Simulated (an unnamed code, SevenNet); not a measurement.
For tetradymite Bi₂Se₃, the machine-learned potential SevenNet-0 (trained on PBE and PBE+U data) gives:

lattice constant a: 4.200 Å
lattice parameter c: 30.385 Å

### Question
What does HSE06-D3(BJ) (unnamed code, PAW) give for the same quantities?

### Answer

- lattice constant a: 4.090 Å (falls by 2.6 %)
- lattice parameter c: 28.240 Å (decreases by 7.1 %)

For comparison: lattice constant a 4.143 Å (measured, temperature not stated, not corrected to a static lattice; as tabulated in Luo et al. (2012), arXiv:1308.1523); lattice parameter c 28.636 Å (measured, temperature not stated, no zero-point or thermal correction; as tabulated in Luo et al. (2012), arXiv:1308.1523).

Changes are worked out from the printed values.

Unless a cell is named, each level is at its own relaxed cell (SevenNet-0 30.94, HSE06-D3(BJ) 27.28 Å³/atom).

Levels without +SOC leave out spin–orbit coupling, which shifts energies and cells of such heavy elements.

The unnamed code's density-functional and Hartree–Fock values are scalar-relativistic unless marked +SOC, with PAW data made under PBE.
